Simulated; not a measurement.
# Al₂H (doublet): wB97M-V, B2PLYP, RPA-PBE over vertical spin and charge gaps and displaced geometries, 6-31G

How well do these functionals follow the top wave-function level for Al₂H (doublet) over vertical spin and charge gaps and displaced geometries?

The runs use an electronic-structure code, Gaussian basis; 6-31G, all electrons in the functionals, frozen cores in the correlation of double hybrids and RPA.

The runs, in order: wB97M-V, B2PLYP, RPA-PBE, at charge 0, doublet; charge 0, quartet; charge 1, singlet; charge 1, triplet; displaced geometry v1; displaced geometry v2.

22 further runs of the same task are left out: 10 that didn't finish, 12 set aside as unsound or not needed.

### 1 The geometry

The geometry is a PBE0/def2-TZVP stationary point (not a proven minimum).

3 atoms, charge 0, spin multiplicity 2.

Atoms are counted from 1 here; the program's logs count them from 0.

Bond lengths: Al1–Al2 2.677 Å, Al1–H3 1.619 Å. Angles: Al2–Al1–H3 180.0°.

No dispersion term is added; wB97M-V holds VV10 nonlocal correlation.

The geometry shown and the zero of energy belong to the point charge 0, doublet. The yardstick, FCI, and other wave-function levels (R restricted, U unrestricted, valence and pair active spaces) come from earlier runs.

### 2 wB97M-V, charge 0, doublet

The input, in.yaml:

```yaml
crystal:
  periodic: [false, false, false]
  atoms:
    - {symbol: Al, position_ang: [0.000000, 0.000000, 0.352569]}
    - {symbol: Al, position_ang: [0.000000, 0.000000, -2.324369]}
    - {symbol: H, position_ang: [0.000000, 0.000000, 1.971799]}
basis:
  gaussian: {orbitals: 6-31G}
magnetization: {spin_polarized: true, initial_magnetization: 1}
hamiltonian: {xc: {name: wB97M-V}}
output: {orbitals: {seedname: orbitals}}
```

On the command line:

```
$ dft run in.yaml --threads 1 --pin off --events-out ev --progress --plain --max-ram 2393MiB
```

The log of the run:

```text
Functional definition: wB97M-V
  name "wB97M-V"
  cite "Mardirossian & Head-Gordon, J. Chem. Phys. 144, 214110 (2016) doi:10.1063/1.4952647"
  cite "Becke, J. Chem. Phys. 107, 8554 (1997) doi:10.1063/1.475007"
  cite "Vydrov & Van Voorhis, J. Chem. Phys. 133, 244103 (2010) doi:10.1063/1.3521275"
  # Of w^i u^j: cxij and so on, Table III.
  parameter omega = 0.3/bohr
  parameter cx = 0.15
  parameter cx01 = 1.007
  parameter cx10 = 0.259
  parameter css00 = 0.443
  parameter css04 = -1.437
  parameter css10 = -4.535
  parameter css20 = -3.390
  parameter css43 = 4.278
  parameter cos00 = 1.000
  parameter cos10 = 1.358
  parameter cos20 = 2.924
  parameter cos21 = -8.812
  parameter cos60 = -1.390
  parameter cos61 = 9.142
  parameter b = 6.0
  parameter c = 0.01
  gx(w, u) = 1 - cx + cx01*u + cx10*w
  gss(w, u) = css00 + css04*u^4 + css10*w + css20*w^2 + css43*w^4*u^3
  gos(w, u) = cos00 + cos10*w + (cos20 + cos21*u)*w^2 + (cos60 + cos61*u)*w^6
  exchange = spin_sum(e_x_unif_sr(omega)*gx(b97_w, b97_u_x)) + cx*exact_x_sr(omega) + exact_x_lr(omega)
  correlation = spin_sum(e_c_pw_mod_same_spin*gss(b97_w, b97_u_same))
      + integral(e_c_pw_mod_opposite_spin*gos(b97_w_opposite, b97_u_opposite)) + vv10(b, c)
308 factors; integrals over basis functions are off by at most 1.4e-4 eV
151 factors; integrals over basis functions are off by at most 6.3e-6 eV
mean field evaluation 1: about -13205.1020 eV, gradient 5.3e0 eV
mean field evaluation 2: about -13205.4570 eV, gradient 1.7e0 eV
mean field evaluation 4: about -13205.4958 eV, gradient 4.4e-1 eV
mean field evaluation 8: about -13205.5091 eV, gradient 1.1e-1 eV
mean field evaluation 16: about -13205.5104 eV, gradient 1.6e-4 eV
mean field -13205.51040833 eV, -485.2935564898 hartree, gradient 4.6e-5 eV, S^2 0.750422; 1 other end points of the search recorded, 0 dependent functions left out
reference -13205.51044813 eV, -485.2935579521 hartree; 14, 13 occupied and 14, 15 virtual orbitals, 308 factors
Total energy: -13205.51044813 eV, -485.2935579521 hartree
```

Run time: 6 s. Hardware: 1 thread of Intel Xeon Platinum 8375C at 2.90GHz, shared host.

From the report: ⟨S²⟩ of the determinant 0.750 (pure doublet: 0.75).

### 3 wB97M-V, charge 0, quartet

in.yaml: that of step 2 with these lines changed.

```diff
@@ -8,3 +8,3 @@
   gaussian: {orbitals: 6-31G}
-magnetization: {spin_polarized: true, initial_magnetization: 1}
+magnetization: {spin_polarized: true, initial_magnetization: 3}
 hamiltonian: {xc: {name: wB97M-V}}
```

Launched as before.

The log of the run:

```text
Functional definition: wB97M-V
  name "wB97M-V"
  cite "Mardirossian & Head-Gordon, J. Chem. Phys. 144, 214110 (2016) doi:10.1063/1.4952647"
  cite "Becke, J. Chem. Phys. 107, 8554 (1997) doi:10.1063/1.475007"
  cite "Vydrov & Van Voorhis, J. Chem. Phys. 133, 244103 (2010) doi:10.1063/1.3521275"
  # Of w^i u^j: cxij and so on, Table III.
  parameter omega = 0.3/bohr
  parameter cx = 0.15
  parameter cx01 = 1.007
  parameter cx10 = 0.259
  parameter css00 = 0.443
  parameter css04 = -1.437
  parameter css10 = -4.535
  parameter css20 = -3.390
  parameter css43 = 4.278
  parameter cos00 = 1.000
  parameter cos10 = 1.358
  parameter cos20 = 2.924
  parameter cos21 = -8.812
  parameter cos60 = -1.390
  parameter cos61 = 9.142
  parameter b = 6.0
  parameter c = 0.01
  gx(w, u) = 1 - cx + cx01*u + cx10*w
  gss(w, u) = css00 + css04*u^4 + css10*w + css20*w^2 + css43*w^4*u^3
  gos(w, u) = cos00 + cos10*w + (cos20 + cos21*u)*w^2 + (cos60 + cos61*u)*w^6
  exchange = spin_sum(e_x_unif_sr(omega)*gx(b97_w, b97_u_x)) + cx*exact_x_sr(omega) + exact_x_lr(omega)
  correlation = spin_sum(e_c_pw_mod_same_spin*gss(b97_w, b97_u_same))
      + integral(e_c_pw_mod_opposite_spin*gos(b97_w_opposite, b97_u_opposite)) + vv10(b, c)
308 factors; integrals over basis functions are off by at most 1.4e-4 eV
151 factors; integrals over basis functions are off by at most 6.3e-6 eV
mean field evaluation 1: about -13203.8511 eV, gradient 4.2e0 eV
mean field evaluation 2: about -13204.1463 eV, gradient 2.3e0 eV
mean field evaluation 4: about -13204.2700 eV, gradient 4.4e-1 eV
mean field evaluation 8: about -13204.2978 eV, gradient 7.9e-2 eV
mean field evaluation 16: about -13204.2984 eV, gradient 2.6e-4 eV
mean field -13204.29836514 eV, -485.2490147240 hartree, gradient 5.0e-5 eV, S^2 3.757470; 1 other end points of the search recorded, 0 dependent functions left out
reference -13204.29840190 eV, -485.2490160749 hartree; 15, 12 occupied and 13, 16 virtual orbitals, 308 factors
Total energy: -13204.29840190 eV, -485.2490160749 hartree
```

Wall time 5.5 s (1 thread of Intel Xeon Platinum 8375C at 2.90GHz, shared host).

From the report: ⟨S²⟩ of the determinant 3.757 (pure quartet: 3.75).

From charge 0, doublet: +116.9 kJ/mol.

### 4 wB97M-V, charge 1, singlet

in.yaml: that of step 3 with these lines changed.

```diff
@@ -8,4 +8,5 @@
   gaussian: {orbitals: 6-31G}
-magnetization: {spin_polarized: true, initial_magnetization: 3}
+total_charge: 1
+magnetization: {spin_polarized: true, initial_magnetization: 0}
 hamiltonian: {xc: {name: wB97M-V}}
-output: {orbitals: {seedname: orbitals}}
+output: {forces: true, orbitals: {seedname: orbitals}}
```

Launched as before.

The log of the run:

```text
Functional definition: wB97M-V
  name "wB97M-V"
  cite "Mardirossian & Head-Gordon, J. Chem. Phys. 144, 214110 (2016) doi:10.1063/1.4952647"
  cite "Becke, J. Chem. Phys. 107, 8554 (1997) doi:10.1063/1.475007"
  cite "Vydrov & Van Voorhis, J. Chem. Phys. 133, 244103 (2010) doi:10.1063/1.3521275"
  # Of w^i u^j: cxij and so on, Table III.
  parameter omega = 0.3/bohr
  parameter cx = 0.15
  parameter cx01 = 1.007
  parameter cx10 = 0.259
  parameter css00 = 0.443
  parameter css04 = -1.437
  parameter css10 = -4.535
  parameter css20 = -3.390
  parameter css43 = 4.278
  parameter cos00 = 1.000
  parameter cos10 = 1.358
  parameter cos20 = 2.924
  parameter cos21 = -8.812
  parameter cos60 = -1.390
  parameter cos61 = 9.142
  parameter b = 6.0
  parameter c = 0.01
  gx(w, u) = 1 - cx + cx01*u + cx10*w
  gss(w, u) = css00 + css04*u^4 + css10*w + css20*w^2 + css43*w^4*u^3
  gos(w, u) = cos00 + cos10*w + (cos20 + cos21*u)*w^2 + (cos60 + cos61*u)*w^6
  exchange = spin_sum(e_x_unif_sr(omega)*gx(b97_w, b97_u_x)) + cx*exact_x_sr(omega) + exact_x_lr(omega)
  correlation = spin_sum(e_c_pw_mod_same_spin*gss(b97_w, b97_u_same))
      + integral(e_c_pw_mod_opposite_spin*gos(b97_w_opposite, b97_u_opposite)) + vv10(b, c)
308 factors; integrals over basis functions are off by at most 1.4e-4 eV
151 factors; integrals over basis functions are off by at most 6.3e-6 eV
mean field evaluation 1: about -13199.0086 eV, gradient 7.1e0 eV
mean field evaluation 2: about -13199.6054 eV, gradient 1.8e0 eV
mean field evaluation 4: about -13199.6392 eV, gradient 3.4e-1 eV
mean field evaluation 8: about -13199.6437 eV, gradient 6.7e-3 eV
mean field evaluation 16: about -13198.7091 eV, gradient 2.8e0 eV
mean field -13199.64370297 eV, -485.0779590442 hartree, gradient 2.1e-5 eV, S^2 0.000000; 1 other end points of the search recorded, 0 dependent functions left out
the calculation of the forces begins
reference -13199.64375088 eV, -485.0779608050 hartree; 13, 13 occupied and 15, 15 virtual orbitals, 308 factors
Total energy: -13199.64375088 eV, -485.0779608050 hartree
Atom 0 at     0.000000     0.000000     0.352569 Å, force     0.000000     0.000000     1.848643 eV/Å
Atom 1 at     0.000000     0.000000    -2.324369 Å, force     0.000000    -0.000000    -1.713281 eV/Å
Atom 2 at     0.000000     0.000000     1.971799 Å, force    -0.000000    -0.000000    -0.135362 eV/Å
Dipole moment:    -0.000000     0.000000    -0.086041 e Å
```

Run time: 5.5 s. Hardware: 1 thread of Intel Xeon Platinum 8375C at 2.90GHz, shared host.

From the report: ⟨S²⟩ of the determinant 0.000 (pure singlet: 0.00).

From charge 0, doublet: +566.1 kJ/mol.

### 5 wB97M-V, charge 1, triplet

in.yaml: that of step 4 with these lines changed.

```diff
@@ -9,3 +9,3 @@
 total_charge: 1
-magnetization: {spin_polarized: true, initial_magnetization: 0}
+magnetization: {spin_polarized: true, initial_magnetization: 2}
 hamiltonian: {xc: {name: wB97M-V}}
```

The command is unchanged.

The log of the run:

```text
Functional definition: wB97M-V
  name "wB97M-V"
  cite "Mardirossian & Head-Gordon, J. Chem. Phys. 144, 214110 (2016) doi:10.1063/1.4952647"
  cite "Becke, J. Chem. Phys. 107, 8554 (1997) doi:10.1063/1.475007"
  cite "Vydrov & Van Voorhis, J. Chem. Phys. 133, 244103 (2010) doi:10.1063/1.3521275"
  # Of w^i u^j: cxij and so on, Table III.
  parameter omega = 0.3/bohr
  parameter cx = 0.15
  parameter cx01 = 1.007
  parameter cx10 = 0.259
  parameter css00 = 0.443
  parameter css04 = -1.437
  parameter css10 = -4.535
  parameter css20 = -3.390
  parameter css43 = 4.278
  parameter cos00 = 1.000
  parameter cos10 = 1.358
  parameter cos20 = 2.924
  parameter cos21 = -8.812
  parameter cos60 = -1.390
  parameter cos61 = 9.142
  parameter b = 6.0
  parameter c = 0.01
  gx(w, u) = 1 - cx + cx01*u + cx10*w
  gss(w, u) = css00 + css04*u^4 + css10*w + css20*w^2 + css43*w^4*u^3
  gos(w, u) = cos00 + cos10*w + (cos20 + cos21*u)*w^2 + (cos60 + cos61*u)*w^6
  exchange = spin_sum(e_x_unif_sr(omega)*gx(b97_w, b97_u_x)) + cx*exact_x_sr(omega) + exact_x_lr(omega)
  correlation = spin_sum(e_c_pw_mod_same_spin*gss(b97_w, b97_u_same))
      + integral(e_c_pw_mod_opposite_spin*gos(b97_w_opposite, b97_u_opposite)) + vv10(b, c)
308 factors; integrals over basis functions are off by at most 1.4e-4 eV
151 factors; integrals over basis functions are off by at most 6.3e-6 eV
mean field evaluation 1: about -13197.2732 eV, gradient 6.2e0 eV
mean field evaluation 2: about -13197.8396 eV, gradient 2.6e0 eV
mean field evaluation 4: about -13197.9615 eV, gradient 3.3e-1 eV
mean field evaluation 8: about -13197.9756 eV, gradient 8.0e-2 eV
mean field evaluation 16: about -13197.9763 eV, gradient 3.2e-4 eV
mean field -13197.97625618 eV, -485.0166815050 hartree, gradient 5.7e-5 eV, S^2 2.009135; 2 other end points of the search recorded, 0 dependent functions left out
the calculation of the forces begins
reference -13197.97629786 eV, -485.0166830367 hartree; 14, 12 occupied and 14, 16 virtual orbitals, 308 factors
Total energy: -13197.97629786 eV, -485.0166830367 hartree
Atom 0 at     0.000000     0.000000     0.352569 Å, force     0.000000     0.000000    -0.075848 eV/Å
Atom 1 at     0.000000     0.000000    -2.324369 Å, force     0.000000    -0.000000     0.475654 eV/Å
Atom 2 at     0.000000     0.000000     1.971799 Å, force    -0.000000    -0.000000    -0.399805 eV/Å
Dipole moment:     0.000000    -0.000000    -0.229836 e Å
```

Run time: 6 s. Hardware: 1 thread of Intel Xeon Platinum 8375C at 2.90GHz, shared host.

From the report: ⟨S²⟩ of the determinant 2.009 (pure triplet: 2.00).

From charge 0, doublet: +726.9 kJ/mol.

### 6 wB97M-V, displaced geometry v1

The input, in.yaml:

```yaml
crystal:
  periodic: [false, false, false]
  atoms:
    - {symbol: Al, position_ang: [-0.015433, -0.009008, 0.374209]}
    - {symbol: Al, position_ang: [-0.016266, -0.025151, -2.313882]}
    - {symbol: H, position_ang: [0.031698, 0.034159, 1.939673]}
basis:
  gaussian: {orbitals: 6-31G}
magnetization: {spin_polarized: true, initial_magnetization: 1}
hamiltonian: {xc: {name: wB97M-V}}
output: {orbitals: {seedname: orbitals}}
```

Launched as before.

The log of the run:

```text
Functional definition: wB97M-V
  name "wB97M-V"
  cite "Mardirossian & Head-Gordon, J. Chem. Phys. 144, 214110 (2016) doi:10.1063/1.4952647"
  cite "Becke, J. Chem. Phys. 107, 8554 (1997) doi:10.1063/1.475007"
  cite "Vydrov & Van Voorhis, J. Chem. Phys. 133, 244103 (2010) doi:10.1063/1.3521275"
  # Of w^i u^j: cxij and so on, Table III.
  parameter omega = 0.3/bohr
  parameter cx = 0.15
  parameter cx01 = 1.007
  parameter cx10 = 0.259
  parameter css00 = 0.443
  parameter css04 = -1.437
  parameter css10 = -4.535
  parameter css20 = -3.390
  parameter css43 = 4.278
  parameter cos00 = 1.000
  parameter cos10 = 1.358
  parameter cos20 = 2.924
  parameter cos21 = -8.812
  parameter cos60 = -1.390
  parameter cos61 = 9.142
  parameter b = 6.0
  parameter c = 0.01
  gx(w, u) = 1 - cx + cx01*u + cx10*w
  gss(w, u) = css00 + css04*u^4 + css10*w + css20*w^2 + css43*w^4*u^3
  gos(w, u) = cos00 + cos10*w + (cos20 + cos21*u)*w^2 + (cos60 + cos61*u)*w^6
  exchange = spin_sum(e_x_unif_sr(omega)*gx(b97_w, b97_u_x)) + cx*exact_x_sr(omega) + exact_x_lr(omega)
  correlation = spin_sum(e_c_pw_mod_same_spin*gss(b97_w, b97_u_same))
      + integral(e_c_pw_mod_opposite_spin*gos(b97_w_opposite, b97_u_opposite)) + vv10(b, c)
308 factors; integrals over basis functions are off by at most 1.4e-4 eV
151 factors; integrals over basis functions are off by at most 6.4e-6 eV
mean field evaluation 1: about -13205.1005 eV, gradient 5.3e0 eV
mean field evaluation 2: about -13205.4356 eV, gradient 1.6e0 eV
mean field evaluation 4: about -13205.4712 eV, gradient 4.3e-1 eV
mean field evaluation 8: about -13205.4844 eV, gradient 1.1e-1 eV
mean field evaluation 16: about -13205.4857 eV, gradient 2.0e-4 eV
mean field evaluation 32: about -13205.4875 eV, gradient 5.7e-2 eV
mean field -13205.48588023 eV, -485.2926550988 hartree, gradient 5.9e-6 eV, S^2 0.750457; 3 other end points of the search recorded, 0 dependent functions left out
reference -13205.48592000 eV, -485.2926565602 hartree; 14, 13 occupied and 14, 15 virtual orbitals, 308 factors
Total energy: -13205.48592000 eV, -485.2926565602 hartree
```

It took 33 s on 1 thread of Intel Xeon Platinum 8375C at 2.90GHz, shared host.

From the report: ⟨S²⟩ of the determinant 0.750 (pure doublet: 0.75).

From charge 0, doublet: +2.4 kJ/mol.

### 7 wB97M-V, displaced geometry v2

The input, in.yaml:

```yaml
crystal:
  periodic: [false, false, false]
  atoms:
    - {symbol: Al, position_ang: [0.084376, 0.005225, 0.347567]}
    - {symbol: Al, position_ang: [-0.080498, 0.013599, -2.317777]}
    - {symbol: H, position_ang: [-0.003878, -0.018825, 1.970210]}
basis:
  gaussian: {orbitals: 6-31G}
magnetization: {spin_polarized: true, initial_magnetization: 1}
hamiltonian: {xc: {name: wB97M-V}}
output: {orbitals: {seedname: orbitals}}
```

The command is unchanged.

The log of the run:

```text
Functional definition: wB97M-V
  name "wB97M-V"
  cite "Mardirossian & Head-Gordon, J. Chem. Phys. 144, 214110 (2016) doi:10.1063/1.4952647"
  cite "Becke, J. Chem. Phys. 107, 8554 (1997) doi:10.1063/1.475007"
  cite "Vydrov & Van Voorhis, J. Chem. Phys. 133, 244103 (2010) doi:10.1063/1.3521275"
  # Of w^i u^j: cxij and so on, Table III.
  parameter omega = 0.3/bohr
  parameter cx = 0.15
  parameter cx01 = 1.007
  parameter cx10 = 0.259
  parameter css00 = 0.443
  parameter css04 = -1.437
  parameter css10 = -4.535
  parameter css20 = -3.390
  parameter css43 = 4.278
  parameter cos00 = 1.000
  parameter cos10 = 1.358
  parameter cos20 = 2.924
  parameter cos21 = -8.812
  parameter cos60 = -1.390
  parameter cos61 = 9.142
  parameter b = 6.0
  parameter c = 0.01
  gx(w, u) = 1 - cx + cx01*u + cx10*w
  gss(w, u) = css00 + css04*u^4 + css10*w + css20*w^2 + css43*w^4*u^3
  gos(w, u) = cos00 + cos10*w + (cos20 + cos21*u)*w^2 + (cos60 + cos61*u)*w^6
  exchange = spin_sum(e_x_unif_sr(omega)*gx(b97_w, b97_u_x)) + cx*exact_x_sr(omega) + exact_x_lr(omega)
  correlation = spin_sum(e_c_pw_mod_same_spin*gss(b97_w, b97_u_same))
      + integral(e_c_pw_mod_opposite_spin*gos(b97_w_opposite, b97_u_opposite)) + vv10(b, c)
308 factors; integrals over basis functions are off by at most 1.4e-4 eV
151 factors; integrals over basis functions are off by at most 6.3e-6 eV
mean field evaluation 1: about -13205.0934 eV, gradient 5.3e0 eV
mean field evaluation 2: about -13205.4516 eV, gradient 1.7e0 eV
mean field evaluation 4: about -13205.4911 eV, gradient 4.4e-1 eV
mean field evaluation 8: about -13205.5044 eV, gradient 1.1e-1 eV
mean field evaluation 16: about -13205.5057 eV, gradient 3.9e-4 eV
mean field evaluation 32: about -13205.5086 eV, gradient 4.7e-2 eV
mean field -13205.50755224 eV, -485.2934515303 hartree, gradient 2.2e-6 eV, S^2 0.750758; 3 other end points of the search recorded, 0 dependent functions left out
reference -13205.50759199 eV, -485.2934529912 hartree; 14, 13 occupied and 14, 15 virtual orbitals, 308 factors
Total energy: -13205.50759199 eV, -485.2934529912 hartree
```

Run time: 28 s. Hardware: 1 thread of Intel Xeon Platinum 8375C at 2.90GHz, shared host.

From the report: ⟨S²⟩ of the determinant 0.751 (pure doublet: 0.75).

From charge 0, doublet: +0.3 kJ/mol.

### 8 B2PLYP, charge 0, doublet

The input, in.yaml:

```yaml
crystal:
  periodic: [false, false, false]
  atoms:
    - {symbol: Al, position_ang: [0.000000, 0.000000, 0.352569]}
    - {symbol: Al, position_ang: [0.000000, 0.000000, -2.324369]}
    - {symbol: H, position_ang: [0.000000, 0.000000, 1.971799]}
basis:
  gaussian: {orbitals: 6-31G}
magnetization: {spin_polarized: true, initial_magnetization: 1}
hamiltonian: {xc: {name: B2PLYP}}
correlation: {electrons: outside_noble_gas}
```

Same command.

The log of the run:

```text
Functional definition: B2PLYP
  name "B2PLYP"
  cite "Grimme, J. Chem. Phys. 124, 034108 (2006) doi:10.1063/1.2148954"
  cite "Becke, Phys. Rev. A 38, 3098 (1988) doi:10.1103/PhysRevA.38.3098"
  cite "Lee, Yang & Parr, Phys. Rev. B 37, 785 (1988) doi:10.1103/PhysRevB.37.785"
  parameter a = 0.53
  parameter c = 0.27
  exchange = (1 - a)*b88_x + a*exact_x
  correlation = (1 - c)*lyp_c + c*(mp2_os + mp2_ss)
308 factors; integrals over basis functions are off by at most 1.4e-4 eV
mean field evaluation 1: about -13198.6054 eV, gradient 4.4e0 eV
mean field evaluation 2: about -13198.6068 eV, gradient 4.4e0 eV
mean field evaluation 4: about -13198.8877 eV, gradient 5.6e-1 eV
mean field evaluation 8: about -13198.8971 eV, gradient 3.6e-2 eV
mean field evaluation 16: about -13198.8972 eV, gradient 7.2e-5 eV
mean field evaluation 32: about -13198.8961 eV, gradient 7.3e-2 eV
mean field -13198.89721678 eV, -485.0505261827 hartree, gradient 2.9e-6 eV, S^2 0.753092; 2 other end points of the search recorded, 0 dependent functions left out
10 core orbitals not correlated: weight in the atoms' cores, before any rotation towards them, 1.000 or more for the frozen orbitals, at most 0.000 for the correlated occupied ones
reference -13198.89734722 eV, -485.0505309764 hartree; 4, 3 occupied and 14, 15 virtual orbitals, 308 factors
second order -2.02419477 eV of doubles, -0.00000000 eV of singles
Total energy: -13199.44387981 eV, -485.0706156785 hartree
```

Run time: 1.4 s. Hardware: 1 thread of Intel Xeon Platinum 8375C at 2.90GHz, shared host.

From the report: ⟨S²⟩ of the determinant 0.753 (pure doublet: 0.75).

### 9 B2PLYP, charge 0, quartet

in.yaml: that of step 8 with these lines changed.

```diff
@@ -8,3 +8,3 @@
   gaussian: {orbitals: 6-31G}
-magnetization: {spin_polarized: true, initial_magnetization: 1}
+magnetization: {spin_polarized: true, initial_magnetization: 3}
 hamiltonian: {xc: {name: B2PLYP}}
```

The command is unchanged.

The log of the run:

```text
Functional definition: B2PLYP
  name "B2PLYP"
  cite "Grimme, J. Chem. Phys. 124, 034108 (2006) doi:10.1063/1.2148954"
  cite "Becke, Phys. Rev. A 38, 3098 (1988) doi:10.1103/PhysRevA.38.3098"
  cite "Lee, Yang & Parr, Phys. Rev. B 37, 785 (1988) doi:10.1103/PhysRevB.37.785"
  parameter a = 0.53
  parameter c = 0.27
  exchange = (1 - a)*b88_x + a*exact_x
  correlation = (1 - c)*lyp_c + c*(mp2_os + mp2_ss)
308 factors; integrals over basis functions are off by at most 1.4e-4 eV
mean field evaluation 1: about -13197.5527 eV, gradient 3.9e0 eV
mean field evaluation 2: about -13197.5637 eV, gradient 3.9e0 eV
mean field evaluation 4: about -13197.9100 eV, gradient 1.1e0 eV
mean field evaluation 8: about -13197.9510 eV, gradient 7.4e-2 eV
mean field evaluation 16: about -13197.9514 eV, gradient 2.3e-4 eV
mean field -13197.95136956 eV, -485.0157669387 hartree, gradient 7.3e-6 eV, S^2 3.764240; 2 other end points of the search recorded, 0 dependent functions left out
10 core orbitals not correlated: weight in the atoms' cores, before any rotation towards them, 1.000 or more for the frozen orbitals, at most 0.000 for the correlated occupied ones
reference -13197.95149958 eV, -485.0157717166 hartree; 5, 2 occupied and 13, 16 virtual orbitals, 308 factors
second order -2.10444533 eV of doubles, -0.00000000 eV of singles
Total energy: -13198.51969982 eV, -485.0366526902 hartree
```

Run time: 1.2 s. Hardware: 1 thread of Intel Xeon Platinum 8375C at 2.90GHz, shared host.

From the report: ⟨S²⟩ of the determinant 3.764 (pure quartet: 3.75).

From charge 0, doublet: +89.2 kJ/mol.

[end of part 1 of 2]
